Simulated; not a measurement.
**C3H5ClO: single points with varied inputs**

How do the results and run time of C3H5ClO respond when the settings are drawn wide?

The runs use an electronic-structure code, Gaussian basis; the settings change from run to run.

### Step 1. The relaxed structure

The structure was relaxed beforehand with PBE0-D4 in a triple-zeta def2 set.

SMILES `C=CC(O)Cl`, 10 atoms, charge 0, spin multiplicity 1.

Atoms are counted from 1 here; the program's logs count them from 0.

Bond lengths: C1–C2 1.322 Å, C1–H6 1.083 Å, C1–H7 1.083 Å, C2–C3 1.496 Å, C2–H8 1.088 Å, C3–O4 1.380 Å, C3–Cl5 1.811 Å, C3–H9 1.091 Å, O4–H10 0.964 Å. Angles: C2–C1–H6 121.5°, C2–C1–H7 120.6°, H6–C1–H7 117.8°, C1–C2–C3 127.6°, C1–C2–H8 120.4°, C3–C2–H8 112.0°, C2–C3–O4 111.9°, C2–C3–Cl5 112.0°, C2–C3–H9 111.0°, O4–C3–Cl5 111.0°, O4–C3–H9 106.3°, Cl5–C3–H9 104.1°, C3–O4–H10 108.3°.

### Step 2. revPBE/def2-TZVPD

This run has unrestricted orbitals, coordinates scaled by 1.25, a point charge of 2.00 e beside it, the search for lower states set to off.

in.yaml

```yaml
crystal:
  periodic: [false, false, false]
  atoms:
    - {symbol: C, position_ang: [-1.269210, -0.865672, -1.217943]}
    - {symbol: C, position_ang: [-0.433647, -0.695356, 0.198135]}
    - {symbol: C, position_ang: [0.462132, 0.823815, 0.820123]}
    - {symbol: O, position_ang: [2.114691, 0.491403, 1.189319]}
    - {symbol: Cl, position_ang: [0.284268, 2.562345, -0.619457]}
    - {symbol: H, position_ang: [-1.402499, 0.161985, -2.089553]}
    - {symbol: H, position_ang: [-1.849316, -2.046567, -1.538916]}
    - {symbol: H, position_ang: [-0.317568, -1.742516, 1.058546]}
    - {symbol: H, position_ang: [-0.101989, 1.286595, 1.971660]}
    - {symbol: H, position_ang: [2.616889, -0.040031, 0.231838]}
basis:
  gaussian: {orbitals: def2-TZVPD, point_charges: [{charge: 2.00, position_ang: [5.373, 0.752, -0.666]}]}
magnetization: {spin_polarized: true, initial_magnetization: 0}
hamiltonian: {xc: {name: revPBE}}
scf: {lower_state_search: off}
```

Launch:

```bash
$ dft run in.yaml --threads 4 --pin off --events-out ev --progress --plain --max-ram 10444MiB
```

Output:

```text
Functional definition: revPBE
  name "revPBE"
  cite "Zhang & Yang, Phys. Rev. Lett. 80, 890 (1998) doi:10.1103/PhysRevLett.80.890"
  cite "Perdew, Burke & Ernzerhof, Phys. Rev. Lett. 77, 3865 (1996) doi:10.1103/PhysRevLett.77.3865"
  parameter kappa = 1.245
  parameter beta = 0.06672455060314922
  exchange = pbe_x(kappa = kappa, mu = beta*pi^2/3)
  correlation = pbe_c(beta = beta)
these checks for a lower state are left out or cut short: stability, starts, cluster_reference, orbital_swaps, neighbouring_geometries, increment
1241 factors; their error is unknown
mean field evaluation 1: about -17726.0459 eV, gradient 6.1e1 eV
mean field evaluation 2: about -17281.1858 eV, gradient 2.5e2 eV
mean field evaluation 4: about -17726.1631 eV, gradient 6.1e1 eV
mean field evaluation 8: about -17746.2845 eV, gradient 3.1e1 eV
mean field evaluation 16: about -17753.1604 eV, gradient 1.8e-2 eV
mean field -17753.16044743 eV, -652.4166129185 hartree, gradient 3.1e-6 eV, S^2 0.000000; 0 other end points of the search recorded, 0 dependent functions left out
reference -17753.16053150 eV, -652.4166160082 hartree; 24, 24 occupied and 218, 218 virtual orbitals, 1241 factors
Total energy: -17753.16053150 eV, -652.4166160082 hartree
Checks for a lower state left out: stability, starts, cluster_reference, orbital_swaps, neighbouring_geometries, increment
```

It took 2.9 s on 4 threads of Intel Xeon at 2.80GHz, shared host.

⟨S²⟩ 0.000.

### Step 3. PBE/ANO-RCC-VTZP

Set apart from the defaults: atoms shaken by 0.03 Å.

in.yaml

```yaml
crystal:
  periodic: [false, false, false]
  atoms:
    - {symbol: C, position_ang: [-0.997932, -0.672610, -0.964367]}
    - {symbol: C, position_ang: [-0.323209, -0.570389, 0.232243]}
    - {symbol: C, position_ang: [0.394020, 0.651493, 0.659088]}
    - {symbol: O, position_ang: [1.696938, 0.414677, 0.906492]}
    - {symbol: Cl, position_ang: [0.232056, 2.045484, -0.484372]}
    - {symbol: H, position_ang: [-1.152845, 0.228949, -1.717552]}
    - {symbol: H, position_ang: [-1.514243, -1.568341, -1.244048]}
    - {symbol: H, position_ang: [-0.215113, -1.377876, 0.861566]}
    - {symbol: H, position_ang: [-0.119978, 1.042104, 1.569168]}
    - {symbol: H, position_ang: [2.084574, -0.002787, 0.171746]}
basis:
  gaussian: {orbitals: ANO-RCC-VTZP}
hamiltonian: {xc: {name: PBE}}
output: {forces: true}
```

Same command.

Output (excerpt; [...] marks lines left out):

```text
Functional definition: PBE
  name "PBE"
  cite "Perdew, Burke & Ernzerhof, Phys. Rev. Lett. 77, 3865 (1996) doi:10.1103/PhysRevLett.77.3865"
  parent pbe
[...]
1465 factors; their error is unknown
[...]
mean field -17793.93198128 eV, -653.9149391518 hartree, gradient 2.3e-5 eV, S^2 0.000000; 0 other end points of the search recorded, 0 dependent functions left out
[...]
reference -17793.93204526 eV, -653.9149415029 hartree; 24, 24 occupied and 200, 200 virtual orbitals, 1465 factors
Total energy: -17793.93204526 eV, -653.9149415029 hartree
Relativity: scalar
Atom 0 at    -0.997932    -0.672610    -0.964367 Å, force     0.469176     2.051264     0.480271 eV/Å
Atom 1 at    -0.323209    -0.570389     0.232243 Å, force    -1.559856     1.685787    -4.471282 eV/Å
Atom 2 at     0.394020     0.651493     0.659088 Å, force    -1.534365     0.479639     0.716078 eV/Å
Atom 3 at     1.696938     0.414677     0.906492 Å, force     0.703925     0.851946     2.631642 eV/Å
Atom 4 at     0.232056     2.045484    -0.484372 Å, force    -0.182115     0.530089    -0.497908 eV/Å
Atom 5 at    -1.152845     0.228949    -1.717552 Å, force     0.551860    -1.740491     1.743302 eV/Å
Atom 6 at    -1.514243    -1.568341    -1.244048 Å, force    -0.185587    -0.698070    -0.098606 eV/Å
Atom 7 at    -0.215113    -1.377876     0.861566 Å, force     0.159008    -1.934672     1.534496 eV/Å
Atom 8 at    -0.119978     1.042104     1.569168 Å, force     0.631421    -0.116429    -0.142598 eV/Å
Atom 9 at     2.084574    -0.002787     0.171746 Å, force     0.946532    -1.109062    -1.895395 eV/Å
Dipole moment:    -0.078080    -0.439894    -0.020043 e Å
```

Run time: 3.9 s. Hardware: 4 threads of Intel Xeon at 2.80GHz, shared host.

Largest force 5.027 eV/Å, dipole 2.15 D.

### Step 4. wB97/aug-cc-pVDZ

in.yaml

```yaml
crystal:
  periodic: [false, false, false]
  atoms:
    - {symbol: C, position_ang: [-1.015368, -0.692538, -0.974354]}
    - {symbol: C, position_ang: [-0.346917, -0.556285, 0.158508]}
    - {symbol: C, position_ang: [0.369706, 0.659052, 0.656098]}
    - {symbol: O, position_ang: [1.691753, 0.393122, 0.951455]}
    - {symbol: Cl, position_ang: [0.227415, 2.049876, -0.495566]}
    - {symbol: H, position_ang: [-1.121999, 0.129588, -1.671642]}
    - {symbol: H, position_ang: [-1.479453, -1.637254, -1.231133]}
    - {symbol: H, position_ang: [-0.254055, -1.394013, 0.846837]}
    - {symbol: H, position_ang: [-0.081591, 1.029276, 1.577328]}
    - {symbol: H, position_ang: [2.093511, -0.032025, 0.185470]}
basis:
  gaussian: {orbitals: aug-cc-pVDZ}
hamiltonian: {xc: {name: wB97}}
```

Same command.

Output (excerpt; [...] marks lines left out):

```text
Functional definition: wB97
  name "wB97"
  cite "Chai & Head-Gordon, J. Chem. Phys. 128, 084106 (2008) doi:10.1063/1.2834918"
  cite "Becke, J. Chem. Phys. 107, 8554 (1997) doi:10.1063/1.475007"
[...]
  # The coefficients of nought are those of the uniform gas.
[...]
      + integral(e_c_pw_opposite_spin*poly(b97_u_opposite, 1, cos1, cos2, cos3, cos4))
1510 factors; their error is unknown
793 factors; integrals over basis functions are off by at most 2.3e-5 eV
[...]
mean field -17761.44655114 eV, -652.7211216135 hartree, gradient 5.0e-5 eV, S^2 0.000000; 0 other end points of the search recorded, 0 dependent functions left out
reference -17761.44652792 eV, -652.7211207601 hartree; 24, 24 occupied and 140, 140 virtual orbitals, 1510 factors
Total energy: -17761.44652792 eV, -652.7211207601 hartree
```

It took 3.4 s on 4 threads of Intel Xeon at 2.80GHz, shared host.

### Step 5. SVWN5/cc-pVDZ

Set apart from the defaults: charge -1, multiplicity 2.

Edit in.yaml of step 4 so:

```diff
@@ -14,3 +14,6 @@
 basis:
-  gaussian: {orbitals: aug-cc-pVDZ}
-hamiltonian: {xc: {name: wB97}}
+  gaussian: {orbitals: cc-pVDZ}
+total_charge: -1
+magnetization: {spin_polarized: true, initial_magnetization: 1}
+hamiltonian: {xc: {name: SVWN5}}
+output: {forces: true}
```

Launched as before.

Output (excerpt; [...] marks lines left out):

```text
Functional definition: SVWN5
  name "SVWN5"
  cite "Dirac, Proc. Camb. Phil. Soc. 26, 376 (1930) doi:10.1017/S0305004100016108"
  cite "Slater, Phys. Rev. 81, 385 (1951) doi:10.1103/PhysRev.81.385"
  cite "Vosko, Wilk & Nusair, Can. J. Phys. 58, 1200 (1980) doi:10.1139/p80-159"
[...]
1229 factors; their error is unknown
[...]
mean field -17675.20472193 eV, -649.5517928469 hartree, gradient 3.6e-5 eV, S^2 0.750831; 5 other end points of the search recorded, 0 dependent functions left out
[...]
reference -17675.20475232 eV, -649.5517939636 hartree; 25, 24 occupied and 74, 75 virtual orbitals, 1229 factors
Total energy: -17675.20475232 eV, -649.5517939636 hartree
Atom 0 at    -1.015368    -0.692538    -0.974354 Å, force    -2.403397    -0.459922    -3.196297 eV/Å
Atom 1 at    -0.346917    -0.556285     0.158508 Å, force     2.784809     1.671104     2.800504 eV/Å
Atom 2 at     0.369706     0.659052     0.656098 Å, force    -0.304112    -2.794996    -0.541428 eV/Å
Atom 3 at     1.691753     0.393122     0.951455 Å, force     0.257948     1.523630     2.525622 eV/Å
Atom 4 at     0.227415     2.049876    -0.495566 Å, force    -0.327274     1.131157    -0.810895 eV/Å
Atom 5 at    -1.121999     0.129588    -1.671642 Å, force    -0.053970     0.502329    -0.498129 eV/Å
Atom 6 at    -1.479453    -1.637254    -1.231133 Å, force    -0.417184    -0.596182    -0.224126 eV/Å
Atom 7 at    -0.254055    -1.394013     0.846837 Å, force     0.267524    -0.459450     0.543954 eV/Å
Atom 8 at    -0.081591     1.029276     1.577328 Å, force    -0.034734     0.659639     0.850668 eV/Å
Atom 9 at     2.093511    -0.032025     0.185470 Å, force     0.230389    -1.177307    -1.449874 eV/Å
Dipole moment:     0.194835     0.387527     0.192546 e Å
```

Run time: 1.1 s. Hardware: 4 threads of Intel Xeon at 2.80GHz, shared host.

Largest force 4.288 eV/Å, ⟨S²⟩ 0.751.

### Step 6. HF/6-31G

Set apart from the defaults: multiplicity 3.

Edit in.yaml of step 5 so:

```diff
@@ -14,6 +14,5 @@
 basis:
-  gaussian: {orbitals: cc-pVDZ}
-total_charge: -1
-magnetization: {spin_polarized: true, initial_magnetization: 1}
-hamiltonian: {xc: {name: SVWN5}}
+  gaussian: {orbitals: 6-31G}
+magnetization: {spin_polarized: true, initial_magnetization: 2}
+hamiltonian: {xc: {name: HF}}
 output: {forces: true}
```

Same command.

Output (excerpt; [...] marks lines left out):

```text
Functional definition: HF
  name "HF"
  cite "Fock, Z. Phys. 61, 126 (1930) doi:10.1007/BF01340294"
  parent pbe
[...]
756 factors; integrals over basis functions are off by at most 2.4e-4 eV
[...]
mean field -17703.49676432 eV, -650.5915062276 hartree, gradient 1.5e-5 eV, S^2 2.020034; 0 other end points of the search recorded, 0 dependent functions left out
[...]
reference -17703.49676432 eV, -650.5915062276 hartree; 25, 23 occupied and 34, 36 virtual orbitals, 756 factors
Total energy: -17703.49676432 eV, -650.5915062276 hartree
Atom 0 at    -1.015368    -0.692538    -0.974354 Å, force    -6.074480    -1.163818   -10.145887 eV/Å
Atom 1 at    -0.346917    -0.556285     0.158508 Å, force     5.863266     0.656332     9.922669 eV/Å
Atom 2 at     0.369706     0.659052     0.656098 Å, force    -1.498584    -0.745366     1.784325 eV/Å
Atom 3 at     1.691753     0.393122     0.951455 Å, force     0.940684    -0.446849    -0.777891 eV/Å
Atom 4 at     0.227415     2.049876    -0.495566 Å, force     0.030795     1.299661    -0.971754 eV/Å
Atom 5 at    -1.121999     0.129588    -1.671642 Å, force    -0.104085    -0.553653     0.185772 eV/Å
Atom 6 at    -1.479453    -1.637254    -1.231133 Å, force     0.136639     0.458817    -0.030043 eV/Å
Atom 7 at    -0.254055    -1.394013     0.846837 Å, force     0.004272     0.410739    -0.200271 eV/Å
Atom 8 at    -0.081591     1.029276     1.577328 Å, force     0.332054    -0.112637    -0.454818 eV/Å
Atom 9 at     2.093511    -0.032025     0.185470 Å, force     0.369439     0.196775     0.687897 eV/Å
Dipole moment:    -0.196460    -0.574732    -0.082165 e Å
```

Run time: 0.6 s. Hardware: 4 threads of Intel Xeon at 2.80GHz, shared host.

Largest force 11.882 eV/Å, dipole 2.94 D, ⟨S²⟩ 2.020.

[end of part 1 of 2]
